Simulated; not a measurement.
With the unnamed program at the LDA level (PAW), Bi$_{2}$Te$_{3}$ in the trigonal phase (R-3m; Bi on 6c, Te on 3a, Te on 6c) relaxes to a = 4.354 Å, c = 29.869 Å. Bi has 6 nearest neighbours from 3.04 Å (octahedral); Te on 3a has 6 nearest neighbours from 3.21 Å (octahedral). Its formation energy from the elements is -0.21 eV/atom, with no fitted shifts.

The Kohn–Sham gap is 0.15 eV (direct). The valence maximum lies at Γ and the conduction minimum at Γ. The electron mass is 0.066, 0.066, 0.074 mₑ (principal values). The hole mass is 0.041, 0.041, 0.078 mₑ (principal values).

Without the LO–TO term the highest mode at Γ lies at 141 cm⁻¹.

Measured, for comparison: a (Å) 4.386 [temperature not stated; as given in Xin Luo, Michael B. Sullivan, Su Ying Quek, Physical Review B (2012), arXiv:1308.1523] against 4.354; c (Å) 30.497 [temperature not stated; as given in Xin Luo, Michael B. Sullivan, Su Ying Quek, Physical Review B (2012), arXiv:1308.1523] against 29.869; ΔH_f (eV/atom) -0.16 [room temperature; 298 K; as given in Amanda Wang, Ryan Kingsbury, Matthew McDermott et al., Scientific Reports (2021), doi:10.1038/s41598-021-94550-5] against -0.21. The calculation is for a static lattice.

The LDA relaxation kept the symmetry of its start; of distortions, only those at the zone centre were tested. A crystal of weakly bound layers computed without a dispersion correction: the cell and the soft elastic constants depend strongly on that. The references are the lowest solids computed at this level, not always the standard phases. Scalar-relativistic: spin–orbit coupling is off unless named, which matters more the heavier the elements.

Potentials: the later of the program's two PAW sets.
